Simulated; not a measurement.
# AlH₃+ (doublet): correlated methods under varied settings

What do other methods and options give for AlH₃+ (doublet) at this geometry, and how long do they take?

Computed with an electronic-structure code, Gaussian basis. Level: the settings change from run to run.

25 further runs of the same task are left out: 8 for a known fault of the program, 6 that didn't finish, 11 set aside as unsound or not needed.

## 1. The system

The geometry is a PBE0/def2-TZVP stationary point (not a proven minimum) of the parent state, kept for this charge and spin.

4 atoms, charge 1, spin multiplicity 2.

Atoms are counted from 1 here; the program's logs count them from 0.

Bond lengths: Al1–H2 1.586 Å, Al1–H3 1.586 Å, Al1–H4 1.586 Å. Angles: H2–Al1–H3 120.0°, H2–Al1–H4 120.0°, H3–Al1–H4 120.0°.

As a file:

```
Al    0.0000    0.0000    0.0000
H     1.5858    0.0151   -0.0001
H    -0.8059    1.3658   -0.0028
H    -0.7799   -1.3808    0.0029
```

## 2. NEVPT4(SD)(3,4)/6-31G

Contents of in.yaml:

```yaml
crystal:
  periodic: [false, false, false]
  atoms:
    - {symbol: Al, position_ang: [0.000000, 0.000000, 0.000000]}
    - {symbol: H, position_ang: [1.585776, 0.015051, -0.000083]}
    - {symbol: H, position_ang: [-0.805923, 1.365794, -0.002790]}
    - {symbol: H, position_ang: [-0.779853, -1.380845, 0.002873]}
basis:
  gaussian: {orbitals: 6-31G, fitting: {mean_field: def2-universal-jkfit}}
total_charge: 1
magnetization: {spin_polarized: false, initial_magnetization: 1}
correlation: {method: fic_nevpt4_sd, electrons: valence, active_space: {window: {electrons: 3, orbitals: 4}}}
```

Command:

```
$ dft run in.yaml --threads 1 --pin off --events-out ev --progress --plain --max-ram 2393MiB
```

The program printed:

```text
Functional definition: HF
  name "HF"
  cite "Fock, Z. Phys. 61, 126 (1930) doi:10.1007/BF01340294"
  parent pbe
  exchange = exact_x
  correlation = 0
182 factors; integrals over basis functions are off by at most 9.9e-2 eV
mean field evaluation 1: about -6616.8158 eV, gradient 7.6e0 eV
mean field evaluation 2: about -6617.2046 eV, gradient 1.4e0 eV
mean field evaluation 4: about -6617.2191 eV, gradient 3.3e-4 eV
mean field evaluation 8: about -6617.2191 eV, gradient 2.4e-5 eV
mean field evaluation 16: about -6617.5338 eV, gradient 2.1e-6 eV
mean field evaluation 32: about -6617.2191 eV, gradient 2.1e-2 eV
mean field -6617.53383851 eV, -243.1898830397 hartree, gradient 2.1e-6 eV, S^2 0.750000; 5 other end points of the search recorded, 0 dependent functions left out
reference -6617.53383851 eV, -243.1898830397 hartree; 8, 7 occupied and 11, 12 virtual orbitals, 182 factors
state -6618.35622279 eV, -243.2201051045 hartree
state -6618.35622279 eV, -243.2201051045 hartree; corrected -6619.10087504 eV, -243.2474705702 hartree
the orbitals are reached from a further start. From the first start the search ends at -6618.35622014 eV, -243.2201050070 hartree
Total energy: -6619.10087504 eV, -243.2474705702 hartree
```

Run time: 0.82 s. Hardware: 1 thread of Intel Xeon Platinum 8375C at 2.90GHz, shared host.

From the report: 12 determinants; active occupations 1.93, 1.00, 0.06, 0.01.

## 3. HF/cc-pVDZ

Changes to in.yaml since step 2:

```diff
@@ -8,5 +8,6 @@
 basis:
-  gaussian: {orbitals: 6-31G, fitting: {mean_field: def2-universal-jkfit}}
+  gaussian: {orbitals: cc-pVDZ}
 total_charge: 1
 magnetization: {spin_polarized: false, initial_magnetization: 1}
-correlation: {method: fic_nevpt4_sd, electrons: valence, active_space: {window: {electrons: 3, orbitals: 4}}}
+hamiltonian: {xc: hf}
+output: {orbitals: {seedname: orbitals}}
```

Same command.

The program printed:

```text
Functional definition: HF
  name "HF"
  cite "Fock, Z. Phys. 61, 126 (1930) doi:10.1007/BF01340294"
  parent pbe
  exchange = exact_x
  correlation = 0
308 factors; integrals over basis functions are off by at most 1.0e-3 eV
mean field evaluation 1: about -6617.9639 eV, gradient 8.3e0 eV
mean field evaluation 2: about -6617.9645 eV, gradient 8.3e0 eV
mean field evaluation 4: about -6618.4517 eV, gradient 2.6e-1 eV
mean field evaluation 8: about -6618.4521 eV, gradient 2.7e-4 eV
mean field evaluation 16: about -6618.7851 eV, gradient 1.6e-1 eV
mean field evaluation 32: about -6618.4521 eV, gradient 6.1e-2 eV
mean field -6618.78546170 eV, -243.2358793436 hartree, gradient 2.2e-5 eV, S^2 0.750000; 3 other end points of the search recorded, 0 dependent functions left out
reference -6618.78546170 eV, -243.2358793436 hartree; 8, 7 occupied and 25, 26 virtual orbitals, 308 factors
Total energy: -6618.78546170 eV, -243.2358793436 hartree
```

Wall time 0.27 s (1 thread of Intel Xeon Platinum 8375C at 2.90GHz, shared host).

## 4. BCCD on UHF/cc-pVDZ

Changes to in.yaml since step 3:

```diff
@@ -8,6 +8,5 @@
 basis:
-  gaussian: {orbitals: cc-pVDZ}
+  gaussian: {orbitals: cc-pVDZ, fitting: {mean_field: def2-universal-jkfit}}
 total_charge: 1
-magnetization: {spin_polarized: false, initial_magnetization: 1}
-hamiltonian: {xc: hf}
-output: {orbitals: {seedname: orbitals}}
+magnetization: {spin_polarized: true, initial_magnetization: 1}
+correlation: {method: bccd, electrons: outside_noble_gas, diis_vectors: 12}
```

The command is unchanged.

The program printed (excerpt; [...] marks lines left out):

```text
Functional definition: HF
  name "HF"
  cite "Fock, Z. Phys. 61, 126 (1930) doi:10.1007/BF01340294"
  parent pbe
[...]
182 factors; integrals over basis functions are off by at most 4.2e-1 eV
[...]
mean field -6618.89758054 eV, -243.2399996348 hartree, gradient 2.7e-6 eV, S^2 0.842094; 7 other end points of the search recorded, 0 dependent functions left out
determinant -6618.89758054 eV, -243.2399996348 hartree, with singles and doubles -6621.07707183 eV, -243.3200944625 hartree
determinant -6618.88957336 eV, -243.2397053764 hartree, with singles and doubles -6621.05580114 eV, -243.3193127790 hartree
determinant -6618.89758054 eV, -243.2399996348 hartree, with singles and doubles -6621.06272346 eV, -243.3195671698 hartree
determinant -6618.88957336 eV, -243.2397053764 hartree, with singles and doubles -6621.05144046 eV, -243.3191525270 hartree
5 core orbitals not correlated: weight in the atoms' cores, before any rotation towards them, 1.000 or more for the frozen orbitals, at most 0.000 for the correlated occupied ones
reference -6618.89758054 eV, -243.2399996348 hartree; 3, 2 occupied and 25, 26 virtual orbitals, 182 factors
second order -1.47841016 eV of doubles, -0.00000000 eV of singles
cycle   1  -2.16460984 eV  change    5.3e-4 eV  update   5.3e-3
[...]
cycle   8  -2.16032343 eV  change   -2.4e-6 eV  update   4.2e-6
Total energy: -6621.05790397 eV, -243.3193900566 hartree
```

Wall time 1.1 s (1 thread of Intel Xeon Platinum 8375C at 2.90GHz, shared host).

From the report: ⟨S²⟩ of the determinant 0.842 (pure doublet: 0.75); correlation -2.1603 eV; largest double amplitude 0.10.

## 5. CCSD(T)/cc-pVDZ

Contents of in.yaml:

```yaml
crystal:
  periodic: [false, false, false]
  atoms:
    - {symbol: Al, position_ang: [0.000000, 0.000000, 0.000000]}
    - {symbol: H, position_ang: [1.585776, 0.015051, -0.000083]}
    - {symbol: H, position_ang: [-0.805923, 1.365794, -0.002790]}
    - {symbol: H, position_ang: [-0.779853, -1.380845, 0.002873]}
basis:
  gaussian: {orbitals: cc-pVDZ}
total_charge: 1
magnetization: {spin_polarized: false, initial_magnetization: 1}
hamiltonian: {xc: {name: PBE0}}
correlation: {method: ccsd_t, electrons: outside_noble_gas}
scf: {lower_state_search: off}
```

Same command.

The program printed (excerpt; [...] marks lines left out):

```text
Functional definition: PBE0
  name "PBE0"
  cite "Adamo & Barone, J. Chem. Phys. 110, 6158 (1999) doi:10.1063/1.478522"
  cite "Perdew, Burke & Ernzerhof, Phys. Rev. Lett. 77, 3865 (1996) doi:10.1103/PhysRevLett.77.3865"
  parent pbe
[...]
308 factors; integrals over basis functions are off by at most 1.0e-3 eV
[...]
mean field -6630.22133577 eV, -243.6561399639 hartree, gradient 3.4e-6 eV, S^2 0.750000; 0 other end points of the search recorded, 0 dependent functions left out
5 core orbitals not correlated: weight in the atoms' cores, before any rotation towards them, 1.000 or more for the frozen orbitals, at most 0.000 for the correlated occupied ones
reference -6618.37816452 eV, -243.2209114482 hartree; 3, 2 occupied and 25, 26 virtual orbitals, 308 factors
second order -1.82098608 eV of doubles, -0.23431991 eV of singles
cycle   1  -2.45416896 eV  change   -4.0e-1 eV  update   5.5e-2
[...]
cycle  11  -2.64049505 eV  change   -4.0e-7 eV  update   1.8e-6
perturbative correction -0.04539532 eV, -0.0016682471 hartree
Total energy: -6621.06405489 eV, -243.3196160986 hartree
Checks for a lower state left out: stability, starts, cluster_reference, orbital_swaps, neighbouring_geometries, increment
```

Run time: 0.94 s. Hardware: 1 thread of Intel Xeon Platinum 8375C at 2.90GHz, shared host.

From the report: correlation -2.6859 eV; T1 0.038; largest double amplitude 0.07. The orbitals are Kohn-Sham ones, so correlation energy and T1 don't compare with those on Hartree-Fock orbitals.

## 6. MRCISD+Q(relaxed)(13,7)/6-31G

Changes to in.yaml since step 5:

```diff
@@ -8,7 +8,5 @@
 basis:
-  gaussian: {orbitals: cc-pVDZ}
+  gaussian: {orbitals: 6-31G}
 total_charge: 1
 magnetization: {spin_polarized: false, initial_magnetization: 1}
-hamiltonian: {xc: {name: PBE0}}
-correlation: {method: ccsd_t, electrons: outside_noble_gas}
-scf: {lower_state_search: off}
+correlation: {method: fic_mrcisd_q_relaxed, electrons: all, active_space: {window: {electrons: 13, orbitals: 7}, states: [{multiplicity: 2, weights: [1, 1, 1, 1]}], root: 0}}
```

The command is unchanged.

The program printed (excerpt; [...] marks lines left out):

```text
Functional definition: HF
  name "HF"
  cite "Fock, Z. Phys. 61, 126 (1930) doi:10.1007/BF01340294"
  parent pbe
[...]
405 factors; integrals over basis functions are off by at most 5.4e-8 eV
[...]
mean field -6617.53377909 eV, -243.1898808561 hartree, gradient 1.7e-6 eV, S^2 0.750000; 5 other end points of the search recorded, 0 dependent functions left out
reference -6617.53377909 eV, -243.1898808561 hartree; 8, 7 occupied and 11, 12 virtual orbitals, 405 factors
state -6616.82905959 eV, -243.1639828920 hartree
state -6616.82326869 eV, -243.1637700804 hartree
state -6612.86732192 eV, -243.0183917181 hartree
state -6543.48609607 eV, -240.4686786964 hartree
contracted CI cycle   1: correlation 0.00000000 eV, 0.0000000000 hartree, residual 9.28e0 eV
contracted CI cycle   2: correlation -2.15258938 eV, -0.0791062008 hartree, residual 2.20e0 eV
contracted CI cycle   3: correlation -2.27636698 eV, -0.0836549434 hartree, residual 5.84e-1 eV
[...]
contracted CI cycle   5: correlation -2.97243352 eV, -0.1092349170 hartree, residual 1.48e-1 eV
contracted CI cycle   6: correlation -2.97275085 eV, -0.1092465787 hartree, residual 1.22e-1 eV
contracted CI cycle   7: correlation -2.97271077 eV, -0.1092451057 hartree, residual 4.07e-2 eV
contracted CI cycle   8: correlation -2.97273180 eV, -0.1092458786 hartree, residual 1.23e-1 eV
contracted CI cycle   9: correlation -2.97272087 eV, -0.1092454771 hartree, residual 7.44e-3 eV
contracted CI cycle  10: correlation -2.97272159 eV, -0.1092455036 hartree, residual 3.08e-2 eV
contracted CI cycle  11: correlation -2.97272115 eV, -0.1092454873 hartree, residual 1.60e-3 eV
contracted CI cycle  12: correlation -2.97272115 eV, -0.1092454873 hartree, residual 1.00e-3 eV
contracted CI cycle  13: correlation -2.97272115 eV, -0.1092454874 hartree, residual 2.53e-4 eV
state -6543.48609607 eV, -240.4686786964 hartree; corrected -6546.75890232 eV, -240.5889521076 hartree
WARN: 3 active orbitals are nearly empty or full. The corrections depend on them more than the energy does, and are more stable in an active space without them
Total energy: -6619.33434161 eV, -243.2560503081 hartree
```

It took 3.3 s on 1 thread of Intel Xeon Platinum 8375C at 2.90GHz, shared host.

From the report: 6 determinants; active occupations (of the averaged states) 2.00, 2.00, 2.00, 1.75, 1.75, 1.75, 1.75. The report marks this result as in doubt.

## 7. NEVPT2(3,6)/cc-pVDZ

Contents of in.yaml:

```yaml
crystal:
  periodic: [false, false, false]
  atoms:
    - {symbol: Al, position_ang: [0.000000, 0.000000, 0.000000]}
    - {symbol: H, position_ang: [1.585776, 0.015051, -0.000083]}
    - {symbol: H, position_ang: [-0.805923, 1.365794, -0.002790]}
    - {symbol: H, position_ang: [-0.779853, -1.380845, 0.002873]}
basis:
  gaussian: {orbitals: cc-pVDZ}
total_charge: 1
magnetization: {spin_polarized: false, initial_magnetization: 1}
hamiltonian: {pseudopotentials: {relativity: scalar}}
correlation: {method: sc_nevpt2, electrons: outside_noble_gas, active_space: {window: {electrons: 3, orbitals: 6}, states: [{multiplicity: 2, weights: [1, 1, 1]}, {multiplicity: 4, weights: [1]}], root: 0}}
```

Same command.

The program printed (excerpt; [...] marks lines left out):

```text
Functional definition: HF
  name "HF"
  cite "Fock, Z. Phys. 61, 126 (1930) doi:10.1007/BF01340294"
  parent pbe
[...]
595 factors; integrals over basis functions are off by at most 2.2e-7 eV
[...]
mean field -6629.52647347 eV, -243.6306042454 hartree, gradient 1.4e-6 eV, S^2 0.750000; 5 other end points of the search recorded, 0 dependent functions left out
reference -6629.52647347 eV, -243.6306042454 hartree; 8, 7 occupied and 25, 26 virtual orbitals, 595 factors
state -6629.85515170 eV, -243.6426829477 hartree
state -6629.85515116 eV, -243.6426829278 hartree
state -6624.04195575 eV, -243.4290519368 hartree
state -6629.85515170 eV, -243.6426829477 hartree; corrected -6631.49300271 eV, -243.7028728623 hartree
state -6629.85515116 eV, -243.6426829278 hartree; corrected -6631.49300217 eV, -243.7028728423 hartree
state -6624.04195575 eV, -243.4290519368 hartree; corrected -6626.18813408 eV, -243.5079225357 hartree
state -6624.75541138 eV, -243.4552709478 hartree
state -6624.75541138 eV, -243.4552709478 hartree; corrected -6626.61898800 eV, -243.5237561254 hartree
Total energy: -6631.49300271 eV, -243.7028728623 hartree
Relativity: scalar
```

Run time: 1.8 s. Hardware: 1 thread of Intel Xeon Platinum 8375C at 2.90GHz, shared host.

From the report: 28 determinants; active occupations (of the averaged states) 1.23, 1.23, 0.50, 0.02, 0.01, 0.01.

## 8. BCCD(T) on UHF/cc-pVDZ

Contents of in.yaml:

```yaml
crystal:
  periodic: [false, false, false]
  atoms:
    - {symbol: Al, position_ang: [0.000000, 0.000000, 0.000000]}
    - {symbol: H, position_ang: [1.585776, 0.015051, -0.000083]}
    - {symbol: H, position_ang: [-0.805923, 1.365794, -0.002790]}
    - {symbol: H, position_ang: [-0.779853, -1.380845, 0.002873]}
basis:
  gaussian: {orbitals: cc-pVDZ, point_charges: [{charge: -0.50, position_ang: [5.006, -0.164, 0.091]}]}
total_charge: 1
magnetization: {spin_polarized: true, initial_magnetization: 1}
correlation: {method: bccd_t, electrons: outside_noble_gas}
output: {forces: true}
```

The command is unchanged.

The program printed (excerpt; [...] marks lines left out):

```text
Functional definition: HF
  name "HF"
  cite "Fock, Z. Phys. 61, 126 (1930) doi:10.1007/BF01340294"
  parent pbe
[...]
308 factors; integrals over basis functions are off by at most 1.0e-3 eV
[...]
mean field -6620.56887583 eV, -243.3014186040 hartree, gradient 7.1e-6 eV, S^2 0.771639; 5 other end points of the search recorded, 0 dependent functions left out
determinant -6620.56887583 eV, -243.3014186040 hartree, with singles and doubles -6622.69131109 eV, -243.3794166610 hartree
determinant -6620.19033950 eV, -243.2875076505 hartree, with singles and doubles -6622.38891509 eV, -243.3683038130 hartree
determinant -6620.56887583 eV, -243.3014186040 hartree, with singles and doubles -6622.68260004 eV, -243.3790965358 hartree
determinant -6620.19033950 eV, -243.2875076505 hartree, with singles and doubles -6622.36777215 eV, -243.3675268245 hartree
5 core orbitals not correlated: weight in the atoms' cores, before any rotation towards them, 1.000 or more for the frozen orbitals, at most 0.000 for the correlated occupied ones
reference -6620.56887583 eV, -243.3014186040 hartree; 3, 2 occupied and 25, 26 virtual orbitals, 308 factors
second order -1.50774665 eV of doubles, -0.00000000 eV of singles
cycle   1  -2.11618405 eV  change   -2.5e-3 eV  update   8.1e-3
[...]
cycle  16  -2.11285492 eV  change    1.1e-7 eV  update   1.7e-7
perturbative correction -0.03793764 eV, -0.0013941827 hartree
[...]
Total energy: -6622.71966840 eV, -243.3804587730 hartree
Atom 0 at     0.000000     0.000000     0.000000 Å, force    -3.318137    -0.029920     0.007138 eV/Å
Atom 1 at     1.585776     0.015051    -0.000083 Å, force     2.487846     0.009293     0.003138 eV/Å
Atom 2 at    -0.805923     1.365794    -0.002790 Å, force     0.606286     0.493703    -0.001922 eV/Å
Atom 3 at    -0.779853    -1.380845     0.002873 Å, force     0.612872    -0.489878     0.000040 eV/Å
Dipole moment:     0.515246     0.000668     0.000876 e Å
```

Wall time 2.4 s (1 thread of Intel Xeon Platinum 8375C at 2.90GHz, shared host).

From the report: ⟨S²⟩ of the determinant 0.772 (pure doublet: 0.75); correlation -2.1508 eV; largest double amplitude 0.06.

## 9. CASCI(11,7)/STO-3G

Contents of in.yaml:

```yaml
crystal:
  periodic: [false, false, false]
  atoms:
    - {symbol: Al, position_ang: [0.000000, 0.000000, 0.000000]}
    - {symbol: H, position_ang: [1.585776, 0.015051, -0.000083]}
    - {symbol: H, position_ang: [-0.805923, 1.365794, -0.002790]}
    - {symbol: H, position_ang: [-0.779853, -1.380845, 0.002873]}
basis:
  gaussian: {orbitals: STO-3G}
total_charge: 1
magnetization: {spin_polarized: false, initial_magnetization: 1}
correlation: {active_space: {window: {electrons: 11, orbitals: 7}, fixed_orbitals: true}}
output: {forces: true}
```

Same command.

The program printed (excerpt; [...] marks lines left out):

```text
Functional definition: HF
  name "HF"
  cite "Fock, Z. Phys. 61, 126 (1930) doi:10.1007/BF01340294"
  parent pbe
[...]
128 factors; integrals over basis functions are off by at most 1.4e-5 eV
[...]
mean field -6541.53221303 eV, -240.3968748190 hartree, gradient 1.3e-6 eV, S^2 0.750000; 5 other end points of the search recorded, 0 dependent functions left out
reference -6541.53221303 eV, -240.3968748190 hartree; 8, 7 occupied and 4, 5 virtual orbitals, 128 factors
state -6541.63130753 eV, -240.4005164750 hartree
[...]
WARN: the results are in doubt because the forces break the atoms' symmetry
Total energy: -6541.63130753 eV, -240.4005164750 hartree
Atom 0 at     0.000000     0.000000     0.000000 Å, force     3.312824     5.865847    -0.012205 eV/Å
Atom 1 at     1.585776     0.015051    -0.000083 Å, force    -2.263697    -1.201699     0.002552 eV/Å
Atom 2 at    -0.805923     1.365794    -0.002790 Å, force     0.139745    -2.559075     0.005272 eV/Å
Atom 3 at    -0.779853    -1.380845     0.002873 Å, force    -1.188872    -2.105074     0.004380 eV/Å
Dipole moment:    -0.265930    -0.470868     0.000980 e Å
In doubt: the forces break the atoms' symmetry
```

Wall time 0.15 s (1 thread of Intel Xeon Platinum 8375C at 2.90GHz, shared host).

From the report: 75 determinants; active occupations 2.00, 2.00, 2.00, 2.00, 1.99, 1.00, 0.01. The program marks this result as in doubt; its last lines say why.

## 10. CISDT/6-31G*

Changes to in.yaml since step 9:

```diff
@@ -8,6 +8,7 @@
 basis:
-  gaussian: {orbitals: STO-3G}
+  gaussian: {orbitals: "6-31G*"}
 total_charge: 1
 magnetization: {spin_polarized: false, initial_magnetization: 1}
-correlation: {active_space: {window: {electrons: 11, orbitals: 7}, fixed_orbitals: true}}
-output: {forces: true}
+hamiltonian: {pseudopotentials: {relativity: scalar}}
+correlation: {active_space: {ras: {orbitals: [2, 1, 17], electrons: 5, max_holes: 3, max_particles: 3}, fixed_orbitals: true}}
+accuracy: high
```

The command is unchanged.

The program printed:

```text
Functional definition: HF
  name "HF"
  cite "Fock, Z. Phys. 61, 126 (1930) doi:10.1007/BF01340294"
  parent pbe
  exchange = exact_x
  correlation = 0
470 factors; integrals over basis functions are off by at most 3.4e-9 eV
mean field evaluation 1: about -6628.3008 eV, gradient 8.2e0 eV
mean field evaluation 2: about -6628.3058 eV, gradient 8.2e0 eV
mean field evaluation 4: about -6628.7638 eV, gradient 2.8e-1 eV
mean field evaluation 8: about -6628.7644 eV, gradient 4.1e-4 eV
mean field evaluation 16: about -6628.7644 eV, gradient 4.5e-6 eV
mean field evaluation 32: about -6629.0750 eV, gradient 1.3e-6 eV
mean field evaluation 64: about -6628.7288 eV, gradient 2.0e0 eV
mean field -6629.07495509 eV, -243.6140112510 hartree, gradient 1.3e-8 eV, S^2 0.750000; 5 other end points of the search recorded, 0 dependent functions left out
reference -6629.07495509 eV, -243.6140112510 hartree; 8, 7 occupied and 17, 18 virtual orbitals, 470 factors
state -6630.92007560 eV, -243.6818181791 hartree
Total energy: -6630.92007560 eV, -243.6818181791 hartree
Relativity: scalar
```

It took 0.82 s on 1 thread of Intel Xeon Platinum 8375C at 2.90GHz, shared host.

From the report: 18,056 determinants.

## 11. All runs side by side

Where basis and cores are those of an earlier FCI/cc-pVDZ run (-6621.1140 eV), and the state is the same kind, the miss against it is given. † marks a result that the program doubts.

```csv
level,correlated,functions,energy (eV),from FCI (meV),time
"NEVPT4(SD)(3,4)/6-31G",valence,19,-6619.1009,,0.82 s
HF/cc-pVDZ,,33,-6618.7855,2328.5,0.27 s
BCCD on UHF/cc-pVDZ,outside noble gas,33,-6621.0579,56.1,1.1 s
CCSD(T)/cc-pVDZ (on PBE0 orbitals),outside noble gas,33,-6621.0641,50.0,0.94 s
"MRCISD+Q(relaxed)(13,7)/6-31G (lowest root of an average) †",all,19,-6619.3343,,3.3 s
"NEVPT2(3,6)/cc-pVDZ (lowest root of an average, relativity set)",outside noble gas,33,-6631.4930,,1.8 s
BCCD(T) on UHF/cc-pVDZ (beside a point charge),outside noble gas,33,-6622.7197,,2.4 s
"CASCI(11,7)/STO-3G †",,12,-6541.6313,,0.15 s
CISDT/6-31G* (relativity set),outside noble gas,25,-6630.9201,,0.82 s
```

## 12. Summary of results

```
quantity                                                               value
    runs                                                                   9
quickest                                        CASCI(11,7)/STO-3G †, 0.15 s
 slowest  MRCISD+Q(relaxed)(13,7)/6-31G (lowest root of an average) †, 3.3 s
```

**Reading.** Total energies in different bases, with other cores or another treatment of relativity can't be set against each other. MRCISD+Q(relaxed)(13,7)/6-31G (lowest root of an average) † took 22 times as long as CASCI(11,7)/STO-3G †; the jobs differ in more than the method. Among the correlated runs with a miss given, it spans +50 to +56 meV. Hartree-Fock, CASSCF and CASCI lack dynamic correlation by design. Cores frozen from Kohn-Sham orbitals shift the total energy.
